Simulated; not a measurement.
# AlN (triplet): wave-function methods side by side at distance Al1–N2 = 1.584 Å, 6-31G

How much of the correlation energy of AlN (triplet) does each wave-function method recover here?

Method: 6-31G, core rule «outside noble gas», up to 6 orbitals frozen; program: unnamed code, Gaussian basis.

Plan: UHF; CCSD(T) on ROHF; CCSD(T) on UHF; BCCD(T) on ROHF; CISD; CCSDT(Q) on ROHF; CCSDT(Q) on UHF; CISDTQ; CCSDTQ on ROHF; CCSDTQ on UHF; CASSCF and MRCISD+Q, 4 electrons in 4 orbitals; CASSCF and NEVPT2, 4 electrons in 4 orbitals; CASSCF and MRCISD+Q, 8 electrons in 8 orbitals; CASSCF and NEVPT2, 8 electrons in 8 orbitals; Full CI.

19 further runs of the same task are left out: 2 for a known fault of the program, 11 that didn't finish, 6 set aside as unsound or not needed.

### Step 1. The system

The geometry derives from a PBE0/def2-TZVP stationary point (not a proven minimum). One bond is set to the value named and the two fragments are kept rigid.

2 atoms, charge 0, spin multiplicity 3.

Atoms are counted from 1 here; the program's logs count them from 0.

Bond lengths: Al1–N2 1.584 Å.

In the tables R marks a restricted open-shell determinant and U an unrestricted one; 'valence' is the active space of 8 electrons in 8 orbitals; 'pair' is the active space of 4 electrons in 4 orbitals; energies count from the table's Hartree-Fock row.

### Step 2. UHF

The input, in.yaml:

```yaml
crystal:
  periodic: [false, false, false]
  atoms:
    - {symbol: Al, position_ang: [0.000000, 0.000000, 0.000000]}
    - {symbol: N, position_ang: [0.000000, 0.000000, 1.584000]}
basis:
  gaussian: {orbitals: 6-31G}
magnetization: {spin_polarized: true, initial_magnetization: 2}
hamiltonian: {xc: hf}
output: {orbitals: {seedname: orbitals}}
```

Started as:

```console
$ dft run in.yaml --threads 1 --pin off --events-out ev --progress --plain --max-ram 2393MiB
```

Standard output:

```text
Functional definition: HF
  name "HF"
  cite "Fock, Z. Phys. 61, 126 (1930) doi:10.1007/BF01340294"
  parent pbe
  exchange = exact_x
  correlation = 0
273 factors; integrals over basis functions are off by at most 1.1e-4 eV
mean field evaluation 1: about -8056.5161 eV, gradient 1.9e1 eV
mean field evaluation 2: about -8056.5541 eV, gradient 1.9e1 eV
mean field evaluation 4: about -8059.2073 eV, gradient 2.4e0 eV
mean field evaluation 8: about -8059.6465 eV, gradient 2.1e-1 eV
mean field evaluation 16: about -8059.6494 eV, gradient 2.2e-5 eV
mean field evaluation 32: about -8059.6224 eV, gradient 1.5e-1 eV
mean field evaluation 64: about -8057.7648 eV, gradient 5.6e0 eV
mean field evaluation 96: about -8059.2983 eV, gradient 1.9e-6 eV
mean field evaluation 128: about -8059.2552 eV, gradient 2.3e0 eV
mean field evaluation 160: about -8044.8997 eV, gradient 2.5e1 eV
mean field -8059.64936400 eV, -296.1866511004 hartree, gradient 7.2e-6 eV, S^2 2.038233; 5 other end points of the search recorded, 0 dependent functions left out
reference -8059.64936400 eV, -296.1866511004 hartree; 11, 9 occupied and 11, 13 virtual orbitals, 273 factors
Total energy: -8059.64936400 eV, -296.1866511004 hartree
```

Wall time 0.3 s (1 thread of Arm Neoverse V1, shared host).

From the report: ⟨S²⟩ of the determinant 2.038 (pure triplet: 2.00).

### Step 3. CCSD(T) on ROHF

The input, in.yaml:

```yaml
crystal:
  periodic: [false, false, false]
  atoms:
    - {symbol: Al, position_ang: [0.000000, 0.000000, 0.000000]}
    - {symbol: N, position_ang: [0.000000, 0.000000, 1.584000]}
basis:
  gaussian: {orbitals: 6-31G}
magnetization: {spin_polarized: false, initial_magnetization: 2}
correlation: {method: ccsd_t, electrons: outside_noble_gas}
```

Launched as before.

Standard output, cut to the lines that bear on the results:

```text
Functional definition: HF
  name "HF"
  cite "Fock, Z. Phys. 61, 126 (1930) doi:10.1007/BF01340294"
  parent pbe
[...]
273 factors; integrals over basis functions are off by at most 1.1e-4 eV
[...]
mean field -8059.51280938 eV, -296.1816328105 hartree, gradient 1.2e-6 eV, S^2 2.000000; 17 other end points of the search recorded, 0 dependent functions left out
[...]
determinant -8059.51280938 eV, -296.1816328105 hartree, with singles and doubles -8062.83985795 eV, -296.3038995905 hartree
determinant -8059.24108384 eV, -296.1716470813 hartree, with singles and doubles -8061.96258829 eV, -296.2716605250 hartree
determinant -8057.83273459 eV, -296.1198912012 hartree, with singles and doubles -8061.70784846 eV, -296.2622990090 hartree
determinant -8054.50365833 eV, -295.9975499050 hartree, with singles and doubles -8058.68705837 eV, -296.1512870207 hartree
determinant -8054.11295236 eV, -295.9831917255 hartree, with singles and doubles -8058.38960908 eV, -296.1403559611 hartree
6 core orbitals not correlated: weight in the atoms' cores, before any rotation towards them, 1.000 or more for the frozen orbitals, at most 0.000 for the correlated occupied ones
reference -8059.51280938 eV, -296.1816328105 hartree; 5, 3 occupied and 11, 13 virtual orbitals, 273 factors
second order -2.35455094 eV of doubles, -0.05689870 eV of singles
cycle   1  -3.32548141 eV  change    1.6e-3 eV  update   5.2e-3
[...]
cycle  11  -3.33810771 eV  change   -2.4e-6 eV  update   2.8e-6
perturbative correction -0.09564173 eV, -0.0035147689 hartree
Total energy: -8062.94655882 eV, -296.3078207752 hartree
```

It took 1.3 s on 1 thread of Arm Neoverse V1, shared host.

From the report: correlation -3.4337 eV; T1 0.098; largest double amplitude 0.12.

### Step 4. CCSD(T) on UHF

Changes to in.yaml since step 3:

```diff
@@ -7,3 +7,3 @@
   gaussian: {orbitals: 6-31G}
-magnetization: {spin_polarized: false, initial_magnetization: 2}
+magnetization: {spin_polarized: true, initial_magnetization: 2}
 correlation: {method: ccsd_t, electrons: outside_noble_gas}
```

Same command.

Standard output, cut to the lines that bear on the results:

```text
Functional definition: HF
  name "HF"
  cite "Fock, Z. Phys. 61, 126 (1930) doi:10.1007/BF01340294"
  parent pbe
[...]
273 factors; integrals over basis functions are off by at most 1.1e-4 eV
[...]
mean field -8059.64936400 eV, -296.1866511004 hartree, gradient 2.4e-6 eV, S^2 2.038233; 15 other end points of the search recorded, 0 dependent functions left out
determinant -8059.64936400 eV, -296.1866511004 hartree, with singles and doubles -8062.84324804 eV, -296.3040241740 hartree
determinant -8059.29825468 eV, -296.1737480710 hartree, with singles and doubles -8061.96388125 eV, -296.2717080405 hartree
determinant -8057.87573798 eV, -296.1214715466 hartree, with singles and doubles -8061.70673127 eV, -296.2622579532 hartree
determinant -8056.19429815 eV, -296.0596797723 hartree, with singles and doubles -8058.35918556 eV, -296.1392379172 hartree
6 core orbitals not correlated: weight in the atoms' cores, before any rotation towards them, 1.000 or more for the frozen orbitals, at most 0.000 for the correlated occupied ones
reference -8059.64936400 eV, -296.1866511004 hartree; 5, 3 occupied and 11, 13 virtual orbitals, 273 factors
second order -2.35016271 eV of doubles, -0.00000000 eV of singles
cycle   1  -3.19269421 eV  change    1.2e-3 eV  update   3.9e-3
[...]
cycle  11  -3.20162946 eV  change   -7.7e-6 eV  update   3.2e-6
perturbative correction -0.09187103 eV, -0.0033761982 hartree
Total energy: -8062.94286449 eV, -296.3076850111 hartree
```

It took 1.1 s on 1 thread of Arm Neoverse V1, shared host.

From the report: ⟨S²⟩ of the determinant 2.038 (pure triplet: 2.00); correlation -3.2935 eV; T1 0.083; largest double amplitude 0.11.

### Step 5. BCCD(T) on ROHF

The input, in.yaml:

```yaml
crystal:
  periodic: [false, false, false]
  atoms:
    - {symbol: Al, position_ang: [0.000000, 0.000000, 0.000000]}
    - {symbol: N, position_ang: [0.000000, 0.000000, 1.584000]}
basis:
  gaussian: {orbitals: 6-31G}
magnetization: {spin_polarized: false, initial_magnetization: 2}
correlation: {method: bccd_t, electrons: outside_noble_gas}
```

The command is unchanged.

Standard output, cut to the lines that bear on the results:

```text
Functional definition: HF
  name "HF"
  cite "Fock, Z. Phys. 61, 126 (1930) doi:10.1007/BF01340294"
  parent pbe
[...]
273 factors; integrals over basis functions are off by at most 1.1e-4 eV
[...]
mean field -8059.51280938 eV, -296.1816328105 hartree, gradient 1.2e-6 eV, S^2 2.000000; 17 other end points of the search recorded, 0 dependent functions left out
[...]
determinant -8059.51280938 eV, -296.1816328105 hartree, with singles and doubles -8062.83985795 eV, -296.3038995905 hartree
determinant -8059.24108384 eV, -296.1716470813 hartree, with singles and doubles -8061.96258829 eV, -296.2716605250 hartree
determinant -8057.83273459 eV, -296.1198912012 hartree, with singles and doubles -8061.70784846 eV, -296.2622990090 hartree
determinant -8054.50365833 eV, -295.9975499050 hartree, with singles and doubles -8058.68705837 eV, -296.1512870207 hartree
determinant -8054.11295236 eV, -295.9831917255 hartree, with singles and doubles -8058.38960908 eV, -296.1403559611 hartree
6 core orbitals not correlated: weight in the atoms' cores, before any rotation towards them, 1.000 or more for the frozen orbitals, at most 0.000 for the correlated occupied ones
reference -8059.51280938 eV, -296.1816328105 hartree; 5, 3 occupied and 11, 13 virtual orbitals, 273 factors
second order -2.35455094 eV of doubles, -0.05689870 eV of singles
cycle   1  -3.29885392 eV  change    2.8e-2 eV  update   6.9e-2
[...]
cycle  13  -3.27079636 eV  change   -6.0e-6 eV  update   6.4e-6
perturbative correction -0.16038314 eV, -0.0058939716 hartree
Total energy: -8062.94398887 eV, -296.3077263312 hartree
```

Wall time 1.4 s (1 thread of Arm Neoverse V1, shared host).

From the report: correlation -3.4312 eV; largest double amplitude 0.09.

### Step 6. CISD

Changes to in.yaml since step 5:

```diff
@@ -8,2 +8,2 @@
 magnetization: {spin_polarized: false, initial_magnetization: 2}
-correlation: {method: bccd_t, electrons: outside_noble_gas}
+correlation: {active_space: {ras: {orbitals: [3, 2, 11], electrons: 8, max_holes: 2, max_particles: 2}, fixed_orbitals: true}}
```

Same command.

Standard output, cut to the lines that bear on the results:

```text
Functional definition: HF
  name "HF"
  cite "Fock, Z. Phys. 61, 126 (1930) doi:10.1007/BF01340294"
  parent pbe
[...]
273 factors; integrals over basis functions are off by at most 1.1e-4 eV
[...]
mean field -8059.51280938 eV, -296.1816328105 hartree, gradient 1.2e-6 eV, S^2 2.000000; 16 other end points of the search recorded, 0 dependent functions left out
reference -8059.51280938 eV, -296.1816328105 hartree; 11, 9 occupied and 11, 13 virtual orbitals, 273 factors
state -8062.58651381 eV, -296.2945893650 hartree
Total energy: -8062.58651381 eV, -296.2945893650 hartree
```

Run time: 0.87 s. Hardware: 1 thread of Arm Neoverse V1, shared host.

From the report: 2,762 determinants.

### Step 7. CCSDT(Q) on ROHF

Changes to in.yaml since step 6:

```diff
@@ -8,2 +8,2 @@
 magnetization: {spin_polarized: false, initial_magnetization: 2}
-correlation: {active_space: {ras: {orbitals: [3, 2, 11], electrons: 8, max_holes: 2, max_particles: 2}, fixed_orbitals: true}}
+correlation: {method: ccsdt_q, electrons: outside_noble_gas}
```

The command is unchanged.

Standard output, cut to the lines that bear on the results:

```text
Functional definition: HF
  name "HF"
  cite "Fock, Z. Phys. 61, 126 (1930) doi:10.1007/BF01340294"
  parent pbe
[...]
458 factors; integrals over basis functions are off by at most 8.6e-8 eV
[...]
mean field -8059.51288441 eV, -296.1816355682 hartree, gradient 3.2e-6 eV, S^2 2.000000; 17 other end points of the search recorded, 0 dependent functions left out
[...]
determinant -8059.51288441 eV, -296.1816355682 hartree, with singles and doubles -8062.83993364 eV, -296.3039023722 hartree
determinant -8059.24114389 eV, -296.1716492880 hartree, with singles and doubles -8061.96265707 eV, -296.2716630528 hartree
determinant -8057.83282056 eV, -296.1198943603 hartree, with singles and doubles -8061.70793734 eV, -296.2623022752 hartree
determinant -8054.50375294 eV, -295.9975533819 hartree, with singles and doubles -8058.68717412 eV, -296.1512912747 hartree
determinant -8054.11305046 eV, -295.9831953304 hartree, with singles and doubles -8058.38971662 eV, -296.1403599131 hartree
6 core orbitals not correlated: weight in the atoms' cores, before any rotation towards them, 1.000 or more for the frozen orbitals, at most 0.000 for the correlated occupied ones
reference -8059.51288441 eV, -296.1816355682 hartree; 5, 3 occupied and 11, 13 virtual orbitals, 458 factors
second order -2.35456638 eV of doubles, -0.05689844 eV of singles
cycle   1  -2.76125355 eV  change   -3.5e-1 eV  update   1.0e-1
[...]
cycle  23  -3.46781379 eV  change   -8.4e-7 eV  update   6.0e-7
perturbative correction -0.02150081 eV, -0.0007901402 hartree
Total energy: -8063.00219901 eV, -296.3098655145 hartree
```

Wall time 4.1 s (1 thread of Arm Neoverse V1, shared host).

From the report: correlation -3.4893 eV; T1 0.103; largest double amplitude 0.13.

### Step 8. CCSDT(Q) on UHF

Changes to in.yaml since step 7:

```diff
@@ -7,3 +7,3 @@
   gaussian: {orbitals: 6-31G}
-magnetization: {spin_polarized: false, initial_magnetization: 2}
+magnetization: {spin_polarized: true, initial_magnetization: 2}
 correlation: {method: ccsdt_q, electrons: outside_noble_gas}
```

Launched as before.

Standard output, cut to the lines that bear on the results:

```text
Functional definition: HF
  name "HF"
  cite "Fock, Z. Phys. 61, 126 (1930) doi:10.1007/BF01340294"
  parent pbe
[...]
458 factors; integrals over basis functions are off by at most 8.6e-8 eV
[...]
mean field -8059.64943813 eV, -296.1866538247 hartree, gradient 2.6e-6 eV, S^2 2.038233; 15 other end points of the search recorded, 0 dependent functions left out
determinant -8059.64943813 eV, -296.1866538247 hartree, with singles and doubles -8062.84332556 eV, -296.3040270228 hartree
determinant -8059.29831516 eV, -296.1737502934 hartree, with singles and doubles -8061.96395039 eV, -296.2717105813 hartree
determinant -8057.87582339 eV, -296.1214746851 hartree, with singles and doubles -8061.70682493 eV, -296.2622613951 hartree
determinant -8056.19439154 eV, -296.0596832045 hartree, with singles and doubles -8058.35928497 eV, -296.1392415706 hartree
6 core orbitals not correlated: weight in the atoms' cores, before any rotation towards them, 1.000 or more for the frozen orbitals, at most 0.000 for the correlated occupied ones
reference -8059.64943813 eV, -296.1866538247 hartree; 5, 3 occupied and 11, 13 virtual orbitals, 458 factors
second order -2.35017672 eV of doubles, -0.00000000 eV of singles
cycle   1  -2.67926935 eV  change   -3.3e-1 eV  update   9.6e-2
[...]
cycle  23  -3.33184191 eV  change   -7.6e-8 eV  update   4.1e-7
perturbative correction -0.02091596 eV, -0.0007686474 hartree
Total energy: -8063.00219600 eV, -296.3098654037 hartree
```

Wall time 3.7 s (1 thread of Arm Neoverse V1, shared host).

From the report: ⟨S²⟩ of the determinant 2.038 (pure triplet: 2.00); correlation -3.3528 eV; T1 0.089; largest double amplitude 0.13.

### Step 9. CISDTQ

The input, in.yaml:

```yaml
crystal:
  periodic: [false, false, false]
  atoms:
    - {symbol: Al, position_ang: [0.000000, 0.000000, 0.000000]}
    - {symbol: N, position_ang: [0.000000, 0.000000, 1.584000]}
basis:
  gaussian: {orbitals: 6-31G}
magnetization: {spin_polarized: false, initial_magnetization: 2}
correlation: {active_space: {ras: {orbitals: [3, 2, 11], electrons: 8, max_holes: 4, max_particles: 4}, fixed_orbitals: true}}
```

Launched as before.

Standard output, cut to the lines that bear on the results:

```text
Functional definition: HF
  name "HF"
  cite "Fock, Z. Phys. 61, 126 (1930) doi:10.1007/BF01340294"
  parent pbe
[...]
273 factors; integrals over basis functions are off by at most 1.1e-4 eV
[...]
mean field -8059.51280938 eV, -296.1816328105 hartree, gradient 1.2e-6 eV, S^2 2.000000; 16 other end points of the search recorded, 0 dependent functions left out
reference -8059.51280938 eV, -296.1816328105 hartree; 11, 9 occupied and 11, 13 virtual orbitals, 273 factors
state -8062.98809687 eV, -296.3093472703 hartree
Total energy: -8062.98809687 eV, -296.3093472703 hartree
```

It took 2.3 s on 1 thread of Arm Neoverse V1, shared host.

From the report: 142,600 determinants.

### Step 10. CCSDTQ on ROHF

Changes to in.yaml since step 9:

```diff
@@ -8,2 +8,2 @@
 magnetization: {spin_polarized: false, initial_magnetization: 2}
-correlation: {active_space: {ras: {orbitals: [3, 2, 11], electrons: 8, max_holes: 4, max_particles: 4}, fixed_orbitals: true}}
+correlation: {method: ccsdtq, electrons: outside_noble_gas}
```

Same command.

Standard output, cut to the lines that bear on the results:

```text
Functional definition: HF
  name "HF"
  cite "Fock, Z. Phys. 61, 126 (1930) doi:10.1007/BF01340294"
  parent pbe
[...]
458 factors; integrals over basis functions are off by at most 8.6e-8 eV
[...]
mean field -8059.51288441 eV, -296.1816355682 hartree, gradient 3.2e-6 eV, S^2 2.000000; 17 other end points of the search recorded, 0 dependent functions left out
[...]
determinant -8059.51288441 eV, -296.1816355682 hartree, with singles and doubles -8062.83993364 eV, -296.3039023722 hartree
determinant -8059.24114389 eV, -296.1716492880 hartree, with singles and doubles -8061.96265707 eV, -296.2716630528 hartree
determinant -8057.83282056 eV, -296.1198943603 hartree, with singles and doubles -8061.70793734 eV, -296.2623022752 hartree
determinant -8054.50375294 eV, -295.9975533819 hartree, with singles and doubles -8058.68717412 eV, -296.1512912747 hartree
determinant -8054.11305046 eV, -295.9831953304 hartree, with singles and doubles -8058.38971662 eV, -296.1403599131 hartree
6 core orbitals not correlated: weight in the atoms' cores, before any rotation towards them, 1.000 or more for the frozen orbitals, at most 0.000 for the correlated occupied ones
reference -8059.51288441 eV, -296.1816355682 hartree; 5, 3 occupied and 11, 13 virtual orbitals, 458 factors
second order -2.35456638 eV of doubles, -0.05689844 eV of singles
cycle   1  -2.76125355 eV  change   -3.5e-1 eV  update   1.0e-1
[...]
cycle  27  -3.48568287 eV  change   -2.6e-7 eV  update   6.5e-7
Total energy: -8062.99856728 eV, -296.3097320510 hartree
```

Wall time 25 s (1 thread of Arm Neoverse V1, shared host).

From the report: correlation -3.4857 eV; T1 0.104; largest double amplitude 0.14.

### Step 11. CCSDTQ on UHF

Changes to in.yaml since step 10:

```diff
@@ -7,3 +7,3 @@
   gaussian: {orbitals: 6-31G}
-magnetization: {spin_polarized: false, initial_magnetization: 2}
+magnetization: {spin_polarized: true, initial_magnetization: 2}
 correlation: {method: ccsdtq, electrons: outside_noble_gas}
```

Same command.

Standard output, cut to the lines that bear on the results:

```text
Functional definition: HF
  name "HF"
  cite "Fock, Z. Phys. 61, 126 (1930) doi:10.1007/BF01340294"
  parent pbe
[...]
458 factors; integrals over basis functions are off by at most 8.6e-8 eV
[...]
mean field -8059.64943813 eV, -296.1866538247 hartree, gradient 2.6e-6 eV, S^2 2.038233; 15 other end points of the search recorded, 0 dependent functions left out
determinant -8059.64943813 eV, -296.1866538247 hartree, with singles and doubles -8062.84332556 eV, -296.3040270228 hartree
determinant -8059.29831516 eV, -296.1737502934 hartree, with singles and doubles -8061.96395039 eV, -296.2717105813 hartree
determinant -8057.87582339 eV, -296.1214746851 hartree, with singles and doubles -8061.70682493 eV, -296.2622613951 hartree
determinant -8056.19439154 eV, -296.0596832045 hartree, with singles and doubles -8058.35928497 eV, -296.1392415706 hartree
6 core orbitals not correlated: weight in the atoms' cores, before any rotation towards them, 1.000 or more for the frozen orbitals, at most 0.000 for the correlated occupied ones
reference -8059.64943813 eV, -296.1866538247 hartree; 5, 3 occupied and 11, 13 virtual orbitals, 458 factors
second order -2.35017672 eV of doubles, -0.00000000 eV of singles
cycle   1  -2.67926935 eV  change   -3.3e-1 eV  update   9.6e-2
[...]
cycle  28  -3.34963629 eV  change   -3.6e-7 eV  update   5.1e-7
Total energy: -8062.99907442 eV, -296.3097506878 hartree
```

It took 26 s on 1 thread of Arm Neoverse V1, shared host.

From the report: ⟨S²⟩ of the determinant 2.038 (pure triplet: 2.00); correlation -3.3496 eV; T1 0.090; largest double amplitude 0.13.

### Step 12. CASSCF and MRCISD+Q, 4 electrons in 4 orbitals

The input, in.yaml:

```yaml
crystal:
  periodic: [false, false, false]
  atoms:
    - {symbol: Al, position_ang: [0.000000, 0.000000, 0.000000]}
    - {symbol: N, position_ang: [0.000000, 0.000000, 1.584000]}
basis:
  gaussian: {orbitals: 6-31G}
magnetization: {spin_polarized: false, initial_magnetization: 2}
correlation: {method: fic_mrcisd_q, electrons: outside_noble_gas, active_space: {window: {electrons: 4, orbitals: 4}}}
```

The command is unchanged.

Standard output, cut to the lines that bear on the results:

```text
Functional definition: HF
  name "HF"
  cite "Fock, Z. Phys. 61, 126 (1930) doi:10.1007/BF01340294"
  parent pbe
[...]
273 factors; integrals over basis functions are off by at most 1.1e-4 eV
[...]
mean field -8059.51280938 eV, -296.1816328105 hartree, gradient 1.2e-6 eV, S^2 2.000000; 16 other end points of the search recorded, 0 dependent functions left out
reference -8059.51280938 eV, -296.1816328105 hartree; 11, 9 occupied and 11, 13 virtual orbitals, 273 factors
state -8059.94488426 eV, -296.1975112698 hartree
contracted CI cycle   1: correlation 0.00000000 eV, 0.0000000000 hartree, residual 1.21e1 eV
contracted CI cycle   2: correlation -2.35905995 eV, -0.0866938543 hartree, residual 2.55e0 eV
contracted CI cycle   3: correlation -2.54115958 eV, -0.0933858919 hartree, residual 9.86e-1 eV
contracted CI cycle   4: correlation -2.56687365 eV, -0.0943308666 hartree, residual 2.71e-1 eV
contracted CI cycle   5: correlation -2.56915625 eV, -0.0944147506 hartree, residual 9.21e-2 eV
contracted CI cycle   6: correlation -2.56938773 eV, -0.0944232574 hartree, residual 3.22e-2 eV
contracted CI cycle   7: correlation -2.56941864 eV, -0.0944243935 hartree, residual 1.23e-2 eV
contracted CI cycle   8: correlation -2.56942348 eV, -0.0944245712 hartree, residual 5.37e-3 eV
contracted CI cycle   9: correlation -2.56942452 eV, -0.0944246094 hartree, residual 2.90e-3 eV
contracted CI cycle  10: correlation -2.56942484 eV, -0.0944246213 hartree, residual 1.67e-3 eV
contracted CI cycle  11: correlation -2.56942495 eV, -0.0944246254 hartree, residual 8.53e-4 eV
state -8059.94488426 eV, -296.1975112698 hartree; corrected -8062.70474315 eV, -296.2989342132 hartree
Total energy: -8062.70474315 eV, -296.2989342132 hartree
```

Wall time 1.1 s (1 thread of Arm Neoverse V1, shared host).

From the report: 16 determinants; active occupations 1.93, 1.01, 0.99, 0.07.

(Continued in part 2 of 2.)
